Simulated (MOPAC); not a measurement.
Input for MOPAC: PM3 on SiH4 (SMILES [SiH4]).

```
PM3 1SCF PRECISE CHARGE=0 THREADS=1
H4Si

Si     0.07789432 1     0.11017573 1     0.28409625 1
H     -1.12810851 1    -0.52551702 1     0.86186070 1
H      0.30971708 1     1.43223084 1     0.90175857 1
H     -0.16681850 1     0.30886611 1    -1.16749327 1
H      1.25435851 1    -0.76945553 1     0.44246395 1
```

It printed:

```
*******************************************************************************
 **                                                                           **
 **                              MOPAC v23.2.5                                **
 **                                                                           **
 *******************************************************************************
 ** MOPAC's Digital Object Identifier: https://doi.org/10.5281/zenodo.6511958 **
 **                                                                           **
 ** Please cite the open-source release paper for use of this MOPAC version:  **
 ** J. E. Moussa and J. J. P. Stewart (2026)                                  **
 ** MOPAC: An open-source semiempirical molecular orbital program             **
 ** J. Open Source Softw., 11(119), 8025, https://doi.org/10.21105/joss.08025 **
 *******************************************************************************

                              PM3 CALCULATION RESULTS

 *******************************************************************************
 *  PM3        - The PM3 Hamiltonian to be used
 *
 *
 *
 *                 CHARGE ON SYSTEM = 0
 *
 *
 *
 *  PRECISE    - TIGHTER CRITERIA TO BE USED
 *  1SCF       - DO 1 SCF AND THEN STOP
 *  THREADS=1  - MULTI-THREADING NOT USED
 *  T=         - A TIME OF 172800.0 SECONDS REQUESTED
 *  DUMP=N     - RESTART FILE WRITTEN EVERY 7200.0 SECONDS REQUESTED
 *******************************************************************************
PM3 1SCF PRECISE CHARGE=0 THREADS=1
 H4Si

   ATOM   CHEMICAL          X               Y               Z
  NUMBER   SYMBOL      (ANGSTROMS)     (ANGSTROMS)     (ANGSTROMS)

     1      Si          0.07789432  *   0.11017573  *   0.28409625  *
     2       H         -1.12810851  *  -0.52551702  *   0.86186070  *
     3       H          0.30971708  *   1.43223084  *   0.90175857  *
     4       H         -0.16681850  *   0.30886611  *  -1.16749327  *
     5       H          1.25435851  *  -0.76945553  *   0.44246395  *



          CARTESIAN COORDINATES

    NO.       ATOM           X           Y           Z

     1        Si          0.0779      0.1102      0.2841
     2         H         -1.1281     -0.5255      0.8619
     3         H          0.3097      1.4322      0.9018
     4         H         -0.1668      0.3089     -1.1675
     5         H          1.2544     -0.7695      0.4425

  H: (PM3): J. J. P. STEWART, J. COMP. CHEM. 10, 209 (1989).
 Si: (PM3): J. J. P. STEWART, J. COMP. CHEM. 10, 209 (1989).

           Empirical Formula: H4 Si  =     5 atoms



      MOLECULAR POINT GROUP   :   C1


      RHF CALCULATION, NO. OF DOUBLY OCCUPIED LEVELS = 4


 -------------------------------------------------------------------------------
 PM3 1SCF PRECISE CHARGE=0 THREADS=1
 H4Si



     1SCF WAS SPECIFIED, SO BFGS WAS NOT USED
     SCF FIELD WAS ACHIEVED


                              PM3 CALCULATION
                                                       MOPAC v23.2.5 Linux




          FINAL HEAT OF FORMATION =         12.60781 KCAL/MOL =      52.75108 KJ/MOL


          COSMO AREA              =         80.50 SQUARE ANGSTROMS
          COSMO VOLUME            =         66.02 CUBIC ANGSTROMS

          IONIZATION POTENTIAL    =         11.686703 EV
          HOMO LUMO ENERGIES (EV) =        -11.687  0.639
          NO. OF FILLED LEVELS    =          4
          MOLECULAR WEIGHT        =         32.1171         POINT GROUP:  C1

          MOLECULAR DIMENSIONS (Angstroms)

            Atom       Atom       Distance
            H     5    H     3     2.43941
            H     2    H     4     2.39553
            H     3    H     2     1.70779


          SCF CALCULATIONS        =          1





   ATOM   CHEMICAL          X               Y               Z
  NUMBER   SYMBOL      (ANGSTROMS)     (ANGSTROMS)     (ANGSTROMS)

     1      Si          0.07789432  *   0.11017573  *   0.28409625  *
     2       H         -1.12810851  *  -0.52551702  *   0.86186070  *
     3       H          0.30971708  *   1.43223084  *   0.90175857  *
     4       H         -0.16681850  *   0.30886611  *  -1.16749327  *
     5       H          1.25435851  *  -0.76945553  *   0.44246395  *

                             CARTESIAN COORDINATES

   1   Si        0.077894320     0.110175730     0.284096250
   2    H       -1.128108510    -0.525517020     0.861860700
   3    H        0.309717080     1.432230840     0.901758570
   4    H       -0.166818500     0.308866110    -1.167493270
   5    H        1.254358510    -0.769455530     0.442463950


           Empirical Formula: H4 Si  =     5 atoms



      MOLECULAR POINT GROUP   :   C1


                  EIGENVALUES
 -16.73910 -11.87231 -11.82884 -11.68670   0.63897   2.16651   2.23968   2.26328


              NET ATOMIC CHARGES AND DIPOLE CONTRIBUTIONS

  ATOM NO.   TYPE          CHARGE      No. of ELECS.   s-Pop       p-Pop
    1         Si           0.468310        3.5317     0.91391     2.61778
    2          H          -0.116576        1.1166     1.11658
    3          H          -0.115876        1.1159     1.11588
    4          H          -0.120169        1.1202     1.12017
    5          H          -0.115689        1.1157     1.11569
 DIPOLE           X         Y         Z       TOTAL
 POINT-CHG.     0.034    -0.006     0.083     0.089
 HYBRID        -0.014     0.003    -0.038     0.040
 SUM            0.019    -0.003     0.045     0.049


          ATOMIC ORBITAL ELECTRON POPULATIONS

     Atom    s        px        py        pz
    1 Si   0.91391   0.87137   0.87076   0.87566
    2  H   1.11658
    3  H   1.11588
    4  H   1.12017
    5  H   1.11569

 **********************
 *                    *
 * JOB ENDED NORMALLY *
 *                    *
 **********************




 == MOPAC DONE ==
```

The run finished.

Cost: around 0.03 core-seconds (rough).
